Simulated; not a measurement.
In the unnamed program at the LDA level (PAW), RbCl in the rock salt structure (Fm-3m) relaxes to a = 6.378 Å. Rb has 6 nearest neighbours from 3.19 Å (octahedral); Cl has 6 nearest neighbours from 3.19 Å (octahedral). Against the elements it lies at -1.97 eV/atom, with no fitted shifts.

It is gapped at this level: 4.85 eV (direct). The valence maximum lies at Γ and the conduction minimum at Γ. Electrons at the band edge weigh 0.39 mₑ (isotropic).

The bulk modulus is 21.8 GPa. The relaxed-ion elastic constants in GPa are C11 = 53.4, C12 = 6.0, C44 = 4.9. The elastic constants imply a Debye temperature near 185 K. Perturbation theory gives ε∞ = 2.52. Letting the ions move raises it to ε0 = 4.86. Born charges are Rb +1.16, Cl -1.16 e. The phonon dispersion is stable (no imaginary branch). Without the LO–TO term the highest mode at Γ lies at 132 cm⁻¹.

Measured, for comparison: gap (eV) 8.50 [temperature not stated; as given in arXiv:cond-mat/9809176] against 4.85 (no spin–orbit coupling); a (Å) 6.532 [0 K or low temperature; as given in Klaus Doll, Hermann Stoll, Physical review. B, Condensed matter (1998), arXiv:cond-mat/9801031] against 6.378; B₀ (GPa) 18.7 [0 K or low temperature; 4 K; as given in Klaus Doll, Hermann Stoll, Physical review. B, Condensed matter (1998), arXiv:cond-mat/9801031] against 21.8. The calculation is for a static lattice.

The cell was relaxed with LDA under the symmetry of its start. The references are the lowest solids computed at this level, not always the standard phases (solids in place of the gases). Spin–orbit coupling is left out wherever it is not named.

Potentials: the later of the program's two PAW sets.
